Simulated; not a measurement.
For grey tin (α-Sn), PBEsol+SOC (PAW) gives:

- equilibrium lattice constant a: 6.540 Å
- bulk modulus B0: 41.5 GPa
- band gap at the measured cell: 0.00 eV

### Question
What does PBE0 (plane waves, PAW) give for the same quantities?

### Answer

- lattice constant a: 6.544 Å (rises by 0.1 %)
- bulk modulus: 43.8 GPa (increases by 5.5 %)
- band gap at the measured cell: 0.38 eV (grows by 0.38 eV)

For comparison: lattice constant a 6.477 Å (measured, static lattice: zero-point anharmonic expansion removed; as tabulated in Mejia-Rodriguez and Trickey (2018), arXiv:1807.09216); bulk modulus 42.8 GPa (measured, 0 K value with the zero-point phonon effect removed; as tabulated in Mejia-Rodriguez and Trickey (2018), arXiv:1807.09216); band gap 0 eV (measured, temperature not stated, not corrected to a static lattice; as tabulated in Das et al. (2018), arXiv:1807.05623).

Changes are worked out from the printed values.

Unless a cell is named, each level is at its own relaxed cell (PBEsol+SOC 34.96, PBE0 35.04 Å³/atom).

Levels without +SOC have no spin–orbit coupling; where heavier elements are present it shifts gaps, mostly down, and can invert bands. A gap of zero means that the bands touch or overlap. Density-functional gaps are differences of (generalised) Kohn–Sham levels.

The program's density-functional and Hartree–Fock values are scalar-relativistic unless marked +SOC, with PAW data made under PBE.
